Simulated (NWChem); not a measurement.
# r2SCAN/pcseg-2 run of C2H2O (ethenone)

What is the vertical ionisation energy of C2H2O (ethenone) at r2SCAN/pcseg-2? 

The calculation is run with NWChem 7.3.0.

**Experimental background.**

NIST CCCBDB quotes, for the gas: dipole moment 1.42 D.

The results are compared with them further down.

## 1. The molecule

The species is C2H2O (5 atoms), meant as a singlet with charge 0. As SMILES, `C=C=O`. The coordinates come from a PBE0-D4/def2-TZVP relaxation.

Bond lengths: C1–C2 1.307 Å, C2–O3 1.156 Å, C1–H4 1.080 Å, C1–H5 1.080 Å. Angles: C1–C2–O3 180.0°, C2–C1–H4 119.5°, C2–C1–H5 119.5°, H4–C1–H5 121.1°.

## 2. A single-point energy at r2SCAN/pcseg-2

struct.nw reads:

```
start struct
title "C2H2O r2SCAN"
memory total 2200 mb
geometry units angstroms noautosym nocenter noautoz
  C       -0.361800       0.279000      -0.270700
  C        0.535300      -0.429800       0.362500
  O        1.329000      -1.057000       0.922700
  H       -1.204100      -0.217300      -0.729100
  H       -0.248500       1.351400      -0.326800
end
basis "ao basis" spherical bse
  * library pcseg-2
end
dft
  xc r2scan
  grid fine
  convergence energy 1e-08
  maxiter 100
  mulliken
  noprint "final vectors analysis"
end
task dft energy
```

Launch:

```sh
nwchem struct.nw > struct.out
```

What it wrote:

```text
[...]
          Wavefunction type:  closed shell.
          No. of atoms     :     5
          No. of electrons :    22
[...]
          Charge           :     0
          Spin multiplicity:     1
[...]
          AO basis - number of functions:   118
[...]
              XC Information
              --------------
                      r^2SCAN Method XC Functional
               r^2SCAN metaGGA Exchange Functional  1.000
                     r^2SCAN Correlation Potential  1.000
[...]
 d= 0,ls=0.0,diis     1   -152.5109046534 -2.11D+02  8.14D-03  6.30D-01     4.2
[...]
 d= 0,ls=0.0,diis    11   -152.5803596357 -1.73D-09  1.80D-07  1.11D-09    35.5
         Total DFT energy =     -152.580359635703
      One electron energy =     -322.659188692569
           Coulomb energy =      131.335108148341
    Exchange-Corr. energy =      -20.045777361396
 Nuclear repulsion energy =       58.789498269921
[...]
      Total Density - Mulliken Population Analysis
     ---------------------------------------------
    Atom       Charge   Shell Charges
 -----------   ------   -------------------------------------------------------
    1 C    6     6.32   2.00  0.52  0.40  0.25  1.42  1.35  0.35  0.01  0.02  0.00
    2 C    6     5.58   2.00  0.58  0.43 -0.00  1.30  1.05  0.10  0.02  0.10  0.02
    3 O    8     8.30   2.00  0.64  0.87  0.36  1.98  1.91  0.49  0.00  0.03  0.00
    4 H    1     0.90   0.42  0.41  0.01  0.01  0.04  0.00
    5 H    1     0.90   0.42  0.41  0.01  0.01  0.04  0.00
[...]
```

Wall time 36 s (1 thread of Intel Xeon Platinum 8259CL at 2.50GHz (Skylake/Cascade Lake), shared host); peak memory 0.12 GiB.

## 3. The doublet cation

c2h2o.nw reads:

```
echo
start c2h2o
memory stack 880 mb heap 220 mb global 1100 mb
charge 1
geometry units au noautosym nocenter noautoz
  C     -0.68370291     0.52723359    -0.51154886
  C      1.01157039    -0.81220429     0.68502572
  O      2.51144602    -1.99744051     1.74365030
  H     -2.27541923    -0.41063749    -1.37779932
  H     -0.46959694     2.55377588    -0.61756250
end
basis spherical bse
  * library pcseg-2
end
dft
  xc r2scan
  mult 2
  grid fine
  convergence energy 1e-08
  iterations 100
  mulliken
  print low
end
task dft
```

Launch:

```sh
nwchem c2h2o.nw > c2h2o.out
```

What it wrote:

```text
[...]
 d= 0,ls=0.0,diis     1   -152.0400209825 -2.11D+02  8.60D-03  4.46D-01     4.8
[...]
 d= 0,ls=0.0,diis    13   -152.2263000320 -8.65D-09  3.16D-07  2.35D-09    57.2
[...]
         Total DFT energy =     -152.226300032019
      One electron energy =     -315.705609800021
           Coulomb energy =      124.415519427147
    Exchange-Corr. energy =      -19.725703691284
 Nuclear repulsion energy =       58.789494032140
[...]
      Total Density - Mulliken Population Analysis
     ---------------------------------------------
    Atom       Charge   Shell Charges
 -----------   ------   -------------------------------------------------------
    1 C    6     5.89   2.00  0.55  0.48  0.15  1.36  1.20  0.12  0.01  0.02  0.00
    2 C    6     5.47   2.00  0.58  0.46 -0.02  1.30  0.99  0.04  0.02  0.08  0.02
    3 O    8     8.02   2.00  0.67  0.90  0.32  1.93  1.82  0.34  0.01  0.04  0.00
    4 H    1     0.81   0.41  0.36 -0.00  0.01  0.04  0.00
    5 H    1     0.81   0.41  0.36 -0.00  0.01  0.04  0.00
[...]
      <S2> =      0.7612 (Exact =     0.7500)
[...]
```

Run time: 58 s. Hardware: 1 thread of Intel Xeon Platinum 8259CL at 2.50GHz (Skylake/Cascade Lake), shared host; peak memory 0.12 GiB.

## 4. What came out

Level: r2SCAN/pcseg-2.

| quantity | value |
| --- | --- |
| singlet C2H2O: total energy | -152.58036 Eh |
| singlet C2H2O: dipole moment | 1.44 D |
| doublet cation: total energy | -152.22630 Eh |
| doublet cation: ⟨S²⟩ | 0.761 |
| vertical ionisation energy (to the doublet cation) | 9.634 eV |

In words: The vertical ionisation energy comes to 9.63 eV (930 kJ/mol). At r2SCAN/pcseg-2: Experiment gives 1.42 D for the dipole moment (NIST CCCBDB), so the computed value is 0.02 D (1.2 %) too high.
